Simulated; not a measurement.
For rock-salt ScN, r²SCAN (plane waves, PAW) gives:

| Quantity | Result |
|---|---|
| lattice constant a | 4.498 Å |
| bulk modulus | 213 GPa |
| band gap at the measured cell | 0.33 eV |

Q: What does PBE0 (PAW) give for the same quantities?

A: 
- lattice constant a: 4.489 Å (falls by 0.2 %)
- bulk modulus: 217 GPa (goes up by 1.9 %)
- band gap at the measured cell: 1.57 eV (rises by 1.24 eV)

For comparison: lattice constant a 4.501 Å (measured, room temperature, no zero-point or thermal correction, our sources range from 4.500 to 4.520; as tabulated in Ekuma et al. (2012), arXiv:1206.4277); band gap 0.9 ± 0.1 eV (measured, temperature not stated, no zero-point or thermal correction, indirect Γ-X, our sources range from 0.90 to 1.30; as tabulated in Qteish et al. (2006), arXiv:cond-mat/0611435).

Changes are worked out from the printed values.

Unless a cell is named, each level is at its own relaxed cell (r²SCAN 11.38, PBE0 11.30 Å³/atom).

Density-functional gaps are differences of (generalised) Kohn–Sham levels.

The program's density-functional and Hartree–Fock values are scalar-relativistic unless marked +SOC, with PAW data made under PBE.
